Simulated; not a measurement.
# Li₂− (doublet): B3LYP, wB97M-V over a scan of the distance Li1–Li2, aug-cc-pVTZ

Aim: run Li₂− (doublet) with these functionals over a scan of the distance Li1–Li2, and hold them against the top wave-function level at the same points.

The runs use an electronic-structure code, Gaussian basis; aug-cc-pVTZ, all electrons in the functionals.

The runs, in order: B3LYP, wB97M-V, at 2.502 Å; 2.737 Å; 3.118 Å; 3.507 Å; 3.779 Å; 4.202 Å; 5.060 Å; 5.879 Å; 6.833 Å; 8.365 Å; 10.580 Å.

44 further runs of the same task are left out: 27 for a known fault of the program, 16 that didn't finish, 1 set aside as unsound or not needed.

## (1) What is computed

The geometry derives from a PBE0/def2-TZVPD stationary point (not a proven minimum). One bond is set to the value named and the two fragments are kept rigid.

2 atoms, charge -1, spin multiplicity 2.

Atoms are counted from 1 here; the program's logs count them from 0.

No contacts short enough for the rule that draws bonds.

No dispersion term is added; wB97M-V holds VV10 nonlocal correlation. B3LYP takes the VWN-RPA correlation.

The geometry shown and the zero of energy belong to the point 3.118 Å. The yardstick, FCI, and other wave-function levels (R restricted, U unrestricted, valence and pair active spaces) come from earlier runs.

## (2) B3LYP, 2.502 Å

The input, in.yaml:

```yaml
crystal:
  periodic: [false, false, false]
  atoms:
    - {symbol: Li, position_ang: [0.000000, 0.000000, 0.000000]}
    - {symbol: Li, position_ang: [0.000000, 0.000000, 2.502000]}
basis:
  gaussian: {orbitals: aug-cc-pVTZ}
total_charge: -1
magnetization: {spin_polarized: true, initial_magnetization: 1}
hamiltonian: {xc: {name: B3LYP}}
```

Run with:

```
$ dft run in.yaml --threads 1 --pin off --events-out ev --progress --plain --max-ram 2393MiB
```

The program printed:

```text
Functional definition: B3LYP
  name "B3LYP"
  cite "Stephens, Devlin, Chabalowski & Frisch, J. Phys. Chem. 98, 11623 (1994) doi:10.1021/j100096a001"
  cite "Becke, Phys. Rev. A 38, 3098 (1988) doi:10.1103/PhysRevA.38.3098"
  cite "Lee, Yang & Parr, Phys. Rev. B 37, 785 (1988) doi:10.1103/PhysRevB.37.785"
  cite "Vosko, Wilk & Nusair, Can. J. Phys. 58, 1200 (1980) doi:10.1139/p80-159"
  parameter a0 = 0.2
  parameter ax = 0.72
  parameter ac = 0.81
  exchange = (1 - a0 - ax)*slater_x + ax*b88_x + a0*exact_x
  correlation = (1 - ac)*vwn_rpa_c + ac*lyp_c
308 factors; their error is unknown
mean field evaluation 1: about -408.8942 eV, gradient 1.1e0 eV
mean field evaluation 2: about -408.9363 eV, gradient 1.0e0 eV
mean field evaluation 4: about -408.9778 eV, gradient 1.4e-1 eV
mean field evaluation 8: about -408.9422 eV, gradient 5.2e-2 eV
mean field evaluation 16: about -408.9423 eV, gradient 3.2e-5 eV
mean field evaluation 32: about -408.5400 eV, gradient 8.4e-5 eV
mean field evaluation 64: about -408.5771 eV, gradient 2.7e-1 eV
mean field evaluation 96: about -408.4074 eV, gradient 4.4e-1 eV
mean field evaluation 128: about -408.9423 eV, gradient 1.1e-5 eV
a density is far from that of the atoms, so the factors are made again for it
469 factors; integrals over basis functions are off by at most 1.0e-3 eV
mean field -408.94223902 eV, -15.0283500930 hartree, gradient 2.2e-5 eV, S^2 0.803762; 0 other end points of the search recorded, 0 dependent functions left out
reference -408.94239788 eV, -15.0283559310 hartree; 4, 3 occupied and 88, 89 virtual orbitals, 469 factors
Total energy: -408.94239788 eV, -15.0283559310 hartree
```

Run time: 21 s. Hardware: 1 thread of Arm Neoverse V1, shared host.

From the report: ⟨S²⟩ of the determinant 0.804 (pure doublet: 0.75).

## (3) B3LYP, 2.737 Å

Changes to in.yaml since step 2:

```diff
@@ -4,3 +4,3 @@
     - {symbol: Li, position_ang: [0.000000, 0.000000, 0.000000]}
-    - {symbol: Li, position_ang: [0.000000, 0.000000, 2.502000]}
+    - {symbol: Li, position_ang: [0.000000, 0.000000, 2.737000]}
 basis:
```

Launched as before.

The program printed (excerpt; [...] marks lines left out):

```text
Functional definition: B3LYP
  name "B3LYP"
  cite "Stephens, Devlin, Chabalowski & Frisch, J. Phys. Chem. 98, 11623 (1994) doi:10.1021/j100096a001"
  cite "Becke, Phys. Rev. A 38, 3098 (1988) doi:10.1103/PhysRevA.38.3098"
  cite "Lee, Yang & Parr, Phys. Rev. B 37, 785 (1988) doi:10.1103/PhysRevB.37.785"
  cite "Vosko, Wilk & Nusair, Can. J. Phys. 58, 1200 (1980) doi:10.1139/p80-159"
[...]
308 factors; their error is unknown
[...]
mean field -409.04766660 eV, -15.0322244849 hartree, gradient 8.4e-6 eV, S^2 0.817133; 15 other end points of the search recorded, 0 dependent functions left out
reference -409.04782721 eV, -15.0322303874 hartree; 4, 3 occupied and 88, 89 virtual orbitals, 308 factors
Total energy: -409.04782721 eV, -15.0322303874 hartree
```

Run time: 18 s. Hardware: 1 thread of Arm Neoverse V1, shared host.

From the report: ⟨S²⟩ of the determinant 0.817 (pure doublet: 0.75).

## (4) B3LYP, 3.118 Å

Changes to in.yaml since step 3:

```diff
@@ -4,3 +4,3 @@
     - {symbol: Li, position_ang: [0.000000, 0.000000, 0.000000]}
-    - {symbol: Li, position_ang: [0.000000, 0.000000, 2.737000]}
+    - {symbol: Li, position_ang: [0.000000, 0.000000, 3.117600]}
 basis:
```

Launched as before.

The program printed (excerpt; [...] marks lines left out):

```text
Functional definition: B3LYP
  name "B3LYP"
  cite "Stephens, Devlin, Chabalowski & Frisch, J. Phys. Chem. 98, 11623 (1994) doi:10.1021/j100096a001"
  cite "Becke, Phys. Rev. A 38, 3098 (1988) doi:10.1103/PhysRevA.38.3098"
  cite "Lee, Yang & Parr, Phys. Rev. B 37, 785 (1988) doi:10.1103/PhysRevB.37.785"
  cite "Vosko, Wilk & Nusair, Can. J. Phys. 58, 1200 (1980) doi:10.1139/p80-159"
[...]
308 factors; their error is unknown
[...]
mean field -409.08017718 eV, -15.0334192268 hartree, gradient 1.2e-5 eV, S^2 0.836493; 17 other end points of the search recorded, 0 dependent functions left out
reference -409.08033963 eV, -15.0334251967 hartree; 4, 3 occupied and 88, 89 virtual orbitals, 308 factors
Total energy: -409.08033963 eV, -15.0334251967 hartree
```

Run time: 18 s. Hardware: 1 thread of Arm Neoverse V1, shared host.

From the report: ⟨S²⟩ of the determinant 0.836 (pure doublet: 0.75).

## (5) B3LYP, 3.507 Å

Changes to in.yaml since step 4:

```diff
@@ -4,3 +4,3 @@
     - {symbol: Li, position_ang: [0.000000, 0.000000, 0.000000]}
-    - {symbol: Li, position_ang: [0.000000, 0.000000, 3.117600]}
+    - {symbol: Li, position_ang: [0.000000, 0.000000, 3.507000]}
 basis:
```

The command is unchanged.

The program printed (excerpt; [...] marks lines left out):

```text
Functional definition: B3LYP
  name "B3LYP"
  cite "Stephens, Devlin, Chabalowski & Frisch, J. Phys. Chem. 98, 11623 (1994) doi:10.1021/j100096a001"
  cite "Becke, Phys. Rev. A 38, 3098 (1988) doi:10.1103/PhysRevA.38.3098"
  cite "Lee, Yang & Parr, Phys. Rev. B 37, 785 (1988) doi:10.1103/PhysRevB.37.785"
  cite "Vosko, Wilk & Nusair, Can. J. Phys. 58, 1200 (1980) doi:10.1139/p80-159"
[...]
308 factors; their error is unknown
[...]
mean field -409.03055745 eV, -15.0315957356 hartree, gradient 3.0e-5 eV, S^2 0.850610; 16 other end points of the search recorded, 0 dependent functions left out
reference -409.03072297 eV, -15.0316018182 hartree; 4, 3 occupied and 88, 89 virtual orbitals, 308 factors
Total energy: -409.03072297 eV, -15.0316018182 hartree
```

It took 15 s on 1 thread of Arm Neoverse V1, shared host.

From the report: ⟨S²⟩ of the determinant 0.851 (pure doublet: 0.75).

From 3.118 Å: +0.050 eV.

## (6) B3LYP, 3.779 Å

Changes to in.yaml since step 5:

```diff
@@ -4,3 +4,3 @@
     - {symbol: Li, position_ang: [0.000000, 0.000000, 0.000000]}
-    - {symbol: Li, position_ang: [0.000000, 0.000000, 3.507000]}
+    - {symbol: Li, position_ang: [0.000000, 0.000000, 3.779000]}
 basis:
```

The command is unchanged.

The program printed (excerpt; [...] marks lines left out):

```text
Functional definition: B3LYP
  name "B3LYP"
  cite "Stephens, Devlin, Chabalowski & Frisch, J. Phys. Chem. 98, 11623 (1994) doi:10.1021/j100096a001"
  cite "Becke, Phys. Rev. A 38, 3098 (1988) doi:10.1103/PhysRevA.38.3098"
  cite "Lee, Yang & Parr, Phys. Rev. B 37, 785 (1988) doi:10.1103/PhysRevB.37.785"
  cite "Vosko, Wilk & Nusair, Can. J. Phys. 58, 1200 (1980) doi:10.1139/p80-159"
[...]
308 factors; their error is unknown
[...]
mean field -408.97734800 eV, -15.0296403242 hartree, gradient 3.7e-5 eV, S^2 0.856164; 16 other end points of the search recorded, 0 dependent functions left out
reference -408.97751687 eV, -15.0296465299 hartree; 4, 3 occupied and 88, 89 virtual orbitals, 308 factors
Total energy: -408.97751687 eV, -15.0296465299 hartree
```

Run time: 18 s. Hardware: 1 thread of Arm Neoverse V1, shared host.

From the report: ⟨S²⟩ of the determinant 0.856 (pure doublet: 0.75).

From 3.118 Å: +0.103 eV.

## (7) B3LYP, 4.202 Å

Changes to in.yaml since step 6:

```diff
@@ -4,3 +4,3 @@
     - {symbol: Li, position_ang: [0.000000, 0.000000, 0.000000]}
-    - {symbol: Li, position_ang: [0.000000, 0.000000, 3.779000]}
+    - {symbol: Li, position_ang: [0.000000, 0.000000, 4.202000]}
 basis:
```

Launched as before.

The program printed (excerpt; [...] marks lines left out):

```text
Functional definition: B3LYP
  name "B3LYP"
  cite "Stephens, Devlin, Chabalowski & Frisch, J. Phys. Chem. 98, 11623 (1994) doi:10.1021/j100096a001"
  cite "Becke, Phys. Rev. A 38, 3098 (1988) doi:10.1103/PhysRevA.38.3098"
  cite "Lee, Yang & Parr, Phys. Rev. B 37, 785 (1988) doi:10.1103/PhysRevB.37.785"
  cite "Vosko, Wilk & Nusair, Can. J. Phys. 58, 1200 (1980) doi:10.1139/p80-159"
[...]
308 factors; their error is unknown
[...]
mean field -408.89022894 eV, -15.0264387578 hartree, gradient 2.1e-5 eV, S^2 0.857342; 20 other end points of the search recorded, 0 dependent functions left out
reference -408.89040257 eV, -15.0264451386 hartree; 4, 3 occupied and 88, 89 virtual orbitals, 308 factors
Total energy: -408.89040257 eV, -15.0264451386 hartree
```

It took 21 s on 1 thread of Arm Neoverse V1, shared host.

From the report: ⟨S²⟩ of the determinant 0.857 (pure doublet: 0.75).

From 3.118 Å: +0.190 eV.

## (8) B3LYP, 5.060 Å

Changes to in.yaml since step 7:

```diff
@@ -4,3 +4,3 @@
     - {symbol: Li, position_ang: [0.000000, 0.000000, 0.000000]}
-    - {symbol: Li, position_ang: [0.000000, 0.000000, 4.202000]}
+    - {symbol: Li, position_ang: [0.000000, 0.000000, 5.060000]}
 basis:
```

Same command.

The program printed (excerpt; [...] marks lines left out):

```text
Functional definition: B3LYP
  name "B3LYP"
  cite "Stephens, Devlin, Chabalowski & Frisch, J. Phys. Chem. 98, 11623 (1994) doi:10.1021/j100096a001"
  cite "Becke, Phys. Rev. A 38, 3098 (1988) doi:10.1103/PhysRevA.38.3098"
  cite "Lee, Yang & Parr, Phys. Rev. B 37, 785 (1988) doi:10.1103/PhysRevB.37.785"
  cite "Vosko, Wilk & Nusair, Can. J. Phys. 58, 1200 (1980) doi:10.1139/p80-159"
[...]
308 factors; their error is unknown
[...]
mean field -408.74976094 eV, -15.0212766539 hartree, gradient 1.8e-5 eV, S^2 0.837489; 9 other end points of the search recorded, 0 dependent functions left out
reference -408.74994060 eV, -15.0212832565 hartree; 4, 3 occupied and 88, 89 virtual orbitals, 308 factors
Total energy: -408.74994060 eV, -15.0212832565 hartree
```

Wall time 8.5 s (1 thread of Arm Neoverse V1, shared host).

From the report: ⟨S²⟩ of the determinant 0.837 (pure doublet: 0.75).

From 3.118 Å: +0.330 eV.

## (9) B3LYP, 5.879 Å

Changes to in.yaml since step 8:

```diff
@@ -4,3 +4,3 @@
     - {symbol: Li, position_ang: [0.000000, 0.000000, 0.000000]}
-    - {symbol: Li, position_ang: [0.000000, 0.000000, 5.060000]}
+    - {symbol: Li, position_ang: [0.000000, 0.000000, 5.879000]}
 basis:
```

Same command.

The program printed (excerpt; [...] marks lines left out):

```text
Functional definition: B3LYP
  name "B3LYP"
  cite "Stephens, Devlin, Chabalowski & Frisch, J. Phys. Chem. 98, 11623 (1994) doi:10.1021/j100096a001"
  cite "Becke, Phys. Rev. A 38, 3098 (1988) doi:10.1103/PhysRevA.38.3098"
  cite "Lee, Yang & Parr, Phys. Rev. B 37, 785 (1988) doi:10.1103/PhysRevB.37.785"
  cite "Vosko, Wilk & Nusair, Can. J. Phys. 58, 1200 (1980) doi:10.1139/p80-159"
[...]
308 factors; their error is unknown
[...]
mean field -408.67347981 eV, -15.0184733742 hartree, gradient 2.4e-5 eV, S^2 0.809205; 11 other end points of the search recorded, 0 dependent functions left out
reference -408.67366391 eV, -15.0184801397 hartree; 4, 3 occupied and 88, 89 virtual orbitals, 308 factors
Total energy: -408.67366391 eV, -15.0184801397 hartree
```

Run time: 11 s. Hardware: 1 thread of Arm Neoverse V1, shared host.

From the report: ⟨S²⟩ of the determinant 0.809 (pure doublet: 0.75).

From 3.118 Å: +0.407 eV.

## (10) B3LYP, 6.833 Å

Changes to in.yaml since step 9:

```diff
@@ -4,3 +4,3 @@
     - {symbol: Li, position_ang: [0.000000, 0.000000, 0.000000]}
-    - {symbol: Li, position_ang: [0.000000, 0.000000, 5.879000]}
+    - {symbol: Li, position_ang: [0.000000, 0.000000, 6.833000]}
 basis:
```

Launched as before.

The program printed (excerpt; [...] marks lines left out):

```text
Functional definition: B3LYP
  name "B3LYP"
  cite "Stephens, Devlin, Chabalowski & Frisch, J. Phys. Chem. 98, 11623 (1994) doi:10.1021/j100096a001"
  cite "Becke, Phys. Rev. A 38, 3098 (1988) doi:10.1103/PhysRevA.38.3098"
  cite "Lee, Yang & Parr, Phys. Rev. B 37, 785 (1988) doi:10.1103/PhysRevB.37.785"
  cite "Vosko, Wilk & Nusair, Can. J. Phys. 58, 1200 (1980) doi:10.1139/p80-159"
[...]
308 factors; their error is unknown
[...]
mean field -408.63591363 eV, -15.0170928427 hartree, gradient 1.5e-5 eV, S^2 0.785199; 14 other end points of the search recorded, 0 dependent functions left out
reference -408.63610282 eV, -15.0170997952 hartree; 4, 3 occupied and 88, 89 virtual orbitals, 308 factors
Total energy: -408.63610282 eV, -15.0170997952 hartree
```

It took 13 s on 1 thread of Arm Neoverse V1, shared host.

From the report: ⟨S²⟩ of the determinant 0.785 (pure doublet: 0.75).

From 3.118 Å: +0.444 eV.

## (11) B3LYP, 8.365 Å

Changes to in.yaml since step 10:

```diff
@@ -4,3 +4,3 @@
     - {symbol: Li, position_ang: [0.000000, 0.000000, 0.000000]}
-    - {symbol: Li, position_ang: [0.000000, 0.000000, 6.833000]}
+    - {symbol: Li, position_ang: [0.000000, 0.000000, 8.365000]}
 basis:
```

Same command.

The program printed (excerpt; [...] marks lines left out):

```text
Functional definition: B3LYP
  name "B3LYP"
  cite "Stephens, Devlin, Chabalowski & Frisch, J. Phys. Chem. 98, 11623 (1994) doi:10.1021/j100096a001"
  cite "Becke, Phys. Rev. A 38, 3098 (1988) doi:10.1103/PhysRevA.38.3098"
  cite "Lee, Yang & Parr, Phys. Rev. B 37, 785 (1988) doi:10.1103/PhysRevB.37.785"
  cite "Vosko, Wilk & Nusair, Can. J. Phys. 58, 1200 (1980) doi:10.1139/p80-159"
[...]
308 factors; their error is unknown
[...]
mean field -408.63370723 eV, -15.0170117587 hartree, gradient 1.9e-5 eV, S^2 0.769363; 14 other end points of the search recorded, 0 dependent functions left out
reference -408.63390663 eV, -15.0170190865 hartree; 4, 3 occupied and 88, 89 virtual orbitals, 308 factors
Total energy: -408.63390663 eV, -15.0170190865 hartree
```

Run time: 10 s. Hardware: 1 thread of Arm Neoverse V1, shared host.

From the report: ⟨S²⟩ of the determinant 0.769 (pure doublet: 0.75).

From 3.118 Å: +0.446 eV.

## (12) B3LYP, 10.580 Å

Changes to in.yaml since step 11:

```diff
@@ -4,3 +4,3 @@
     - {symbol: Li, position_ang: [0.000000, 0.000000, 0.000000]}
-    - {symbol: Li, position_ang: [0.000000, 0.000000, 8.365000]}
+    - {symbol: Li, position_ang: [0.000000, 0.000000, 10.580000]}
 basis:
```

The command is unchanged.

The program printed (excerpt; [...] marks lines left out):

```text
Functional definition: B3LYP
  name "B3LYP"
  cite "Stephens, Devlin, Chabalowski & Frisch, J. Phys. Chem. 98, 11623 (1994) doi:10.1021/j100096a001"
  cite "Becke, Phys. Rev. A 38, 3098 (1988) doi:10.1103/PhysRevA.38.3098"
  cite "Lee, Yang & Parr, Phys. Rev. B 37, 785 (1988) doi:10.1103/PhysRevB.37.785"
  cite "Vosko, Wilk & Nusair, Can. J. Phys. 58, 1200 (1980) doi:10.1139/p80-159"
[...]
308 factors; their error is unknown
[...]
mean field -408.66758138 eV, -15.0182566110 hartree, gradient 3.7e-5 eV, S^2 0.763995; 12 other end points of the search recorded, 0 dependent functions left out
reference -408.66779781 eV, -15.0182645645 hartree; 4, 3 occupied and 88, 89 virtual orbitals, 308 factors
Total energy: -408.66779781 eV, -15.0182645645 hartree
```

Run time: 8.5 s. Hardware: 1 thread of Arm Neoverse V1, shared host.

From the report: ⟨S²⟩ of the determinant 0.764 (pure doublet: 0.75).

From 3.118 Å: +0.413 eV.

## (13) wB97M-V, 2.502 Å

The input, in.yaml:

```yaml
crystal:
  periodic: [false, false, false]
  atoms:
    - {symbol: Li, position_ang: [0.000000, 0.000000, 0.000000]}
    - {symbol: Li, position_ang: [0.000000, 0.000000, 2.502000]}
basis:
  gaussian: {orbitals: aug-cc-pVTZ}
total_charge: -1
magnetization: {spin_polarized: true, initial_magnetization: 1}
hamiltonian: {xc: {name: wB97M-V}}
output: {forces: true, orbitals: {seedname: orbitals}}
```

The command is unchanged.

The program printed (excerpt; [...] marks lines left out):

```text
Functional definition: wB97M-V
  name "wB97M-V"
  cite "Mardirossian & Head-Gordon, J. Chem. Phys. 144, 214110 (2016) doi:10.1063/1.4952647"
  cite "Becke, J. Chem. Phys. 107, 8554 (1997) doi:10.1063/1.475007"
  cite "Vydrov & Van Voorhis, J. Chem. Phys. 133, 244103 (2010) doi:10.1063/1.3521275"
  # Of w^i u^j: cxij and so on, Table III.
[...]
  gx(w, u) = 1 - cx + cx01*u + cx10*w
  gss(w, u) = css00 + css04*u^4 + css10*w + css20*w^2 + css43*w^4*u^3
  gos(w, u) = cos00 + cos10*w + (cos20 + cos21*u)*w^2 + (cos60 + cos61*u)*w^6
[...]
      + integral(e_c_pw_mod_opposite_spin*gos(b97_w_opposite, b97_u_opposite)) + vv10(b, c)
308 factors; their error is unknown
208 factors; integrals over basis functions are off by at most 1.1e-4 eV
[...]
a density is far from that of the atoms, so the factors are made again for it
471 factors; integrals over basis functions are off by at most 1.0e-3 eV
238 factors; integrals over basis functions are off by at most 1.1e-4 eV
mean field -407.75188112 eV, -14.9846052470 hartree, gradient 1.9e-5 eV, S^2 0.758254; 0 other end points of the search recorded, 0 dependent functions left out
[...]
reference -407.75149604 eV, -14.9845910954 hartree; 4, 3 occupied and 88, 89 virtual orbitals, 471 factors
Total energy: -407.75149604 eV, -14.9845910954 hartree
Atom 0 at     0.000000     0.000000     0.000000 Å, force     0.000000    -0.000000    -0.525852 eV/Å
Atom 1 at     0.000000     0.000000     2.502000 Å, force    -0.000000    -0.000000     0.525852 eV/Å
Dipole moment:    -0.000000     0.000000    -0.000000 e Å
```

Run time: 33 s. Hardware: 1 thread of Arm Neoverse V1, shared host; peak memory 0.27 GiB.

From the report: ⟨S²⟩ of the determinant 0.758 (pure doublet: 0.75).

## (14) wB97M-V, 2.737 Å

Changes to in.yaml since step 13:

```diff
@@ -4,3 +4,3 @@
     - {symbol: Li, position_ang: [0.000000, 0.000000, 0.000000]}
-    - {symbol: Li, position_ang: [0.000000, 0.000000, 2.502000]}
+    - {symbol: Li, position_ang: [0.000000, 0.000000, 2.737000]}
 basis:
```

Launched as before.

The program printed (excerpt; [...] marks lines left out):

```text
Functional definition: wB97M-V
  name "wB97M-V"
  cite "Mardirossian & Head-Gordon, J. Chem. Phys. 144, 214110 (2016) doi:10.1063/1.4952647"
  cite "Becke, J. Chem. Phys. 107, 8554 (1997) doi:10.1063/1.475007"
  cite "Vydrov & Van Voorhis, J. Chem. Phys. 133, 244103 (2010) doi:10.1063/1.3521275"
  # Of w^i u^j: cxij and so on, Table III.
[...]
  gx(w, u) = 1 - cx + cx01*u + cx10*w
  gss(w, u) = css00 + css04*u^4 + css10*w + css20*w^2 + css43*w^4*u^3
  gos(w, u) = cos00 + cos10*w + (cos20 + cos21*u)*w^2 + (cos60 + cos61*u)*w^6
[...]
      + integral(e_c_pw_mod_opposite_spin*gos(b97_w_opposite, b97_u_opposite)) + vv10(b, c)
308 factors; their error is unknown
208 factors; integrals over basis functions are off by at most 1.2e-4 eV
[...]
a density is far from that of the atoms, so the factors are made again for it
463 factors; integrals over basis functions are off by at most 1.3e-3 eV
229 factors; integrals over basis functions are off by at most 1.1e-4 eV
mean field -407.82896429 eV, -14.9874380014 hartree, gradient 1.5e-5 eV, S^2 0.760237; 0 other end points of the search recorded, 0 dependent functions left out
[...]
reference -407.82859703 eV, -14.9874245046 hartree; 4, 3 occupied and 88, 89 virtual orbitals, 463 factors
Total energy: -407.82859703 eV, -14.9874245046 hartree
Atom 0 at     0.000000     0.000000     0.000000 Å, force     0.000000     0.000000    -0.165092 eV/Å
Atom 1 at     0.000000     0.000000     2.737000 Å, force     0.000000     0.000000     0.165092 eV/Å
Dipole moment:     0.000000     0.000000    -0.000000 e Å
```

Run time: 28 s. Hardware: 1 thread of Arm Neoverse V1, shared host; peak memory 0.26 GiB.

From the report: ⟨S²⟩ of the determinant 0.760 (pure doublet: 0.75).

## (15) wB97M-V, 3.118 Å

Changes to in.yaml since step 14:

```diff
@@ -4,3 +4,3 @@
     - {symbol: Li, position_ang: [0.000000, 0.000000, 0.000000]}
-    - {symbol: Li, position_ang: [0.000000, 0.000000, 2.737000]}
+    - {symbol: Li, position_ang: [0.000000, 0.000000, 3.117600]}
 basis:
```

Launched as before.

The program printed (excerpt; [...] marks lines left out):

```text
Functional definition: wB97M-V
  name "wB97M-V"
  cite "Mardirossian & Head-Gordon, J. Chem. Phys. 144, 214110 (2016) doi:10.1063/1.4952647"
  cite "Becke, J. Chem. Phys. 107, 8554 (1997) doi:10.1063/1.475007"
  cite "Vydrov & Van Voorhis, J. Chem. Phys. 133, 244103 (2010) doi:10.1063/1.3521275"
  # Of w^i u^j: cxij and so on, Table III.
[...]
  gx(w, u) = 1 - cx + cx01*u + cx10*w
  gss(w, u) = css00 + css04*u^4 + css10*w + css20*w^2 + css43*w^4*u^3
  gos(w, u) = cos00 + cos10*w + (cos20 + cos21*u)*w^2 + (cos60 + cos61*u)*w^6
[...]
      + integral(e_c_pw_mod_opposite_spin*gos(b97_w_opposite, b97_u_opposite)) + vv10(b, c)
308 factors; their error is unknown
208 factors; integrals over basis functions are off by at most 1.8e-4 eV
[...]
mean field -407.83246323 eV, -14.9875665849 hartree, gradient 1.9e-5 eV, S^2 0.760841; 4 other end points of the search recorded, 0 dependent functions left out
[...]
reference -407.83219995 eV, -14.9875569096 hartree; 4, 3 occupied and 88, 89 virtual orbitals, 308 factors
Total energy: -407.83219995 eV, -14.9875569096 hartree
Atom 0 at     0.000000     0.000000     0.000000 Å, force    -0.000000    -0.000000     0.102994 eV/Å
Atom 1 at     0.000000     0.000000     3.117600 Å, force    -0.000000    -0.000000    -0.102994 eV/Å
Dipole moment:    -0.000000    -0.000000     0.000000 e Å
```

It took 23 s on 1 thread of Arm Neoverse V1, shared host; peak memory 0.25 GiB.

From the report: ⟨S²⟩ of the determinant 0.761 (pure doublet: 0.75).

[end of part 1 of 2]
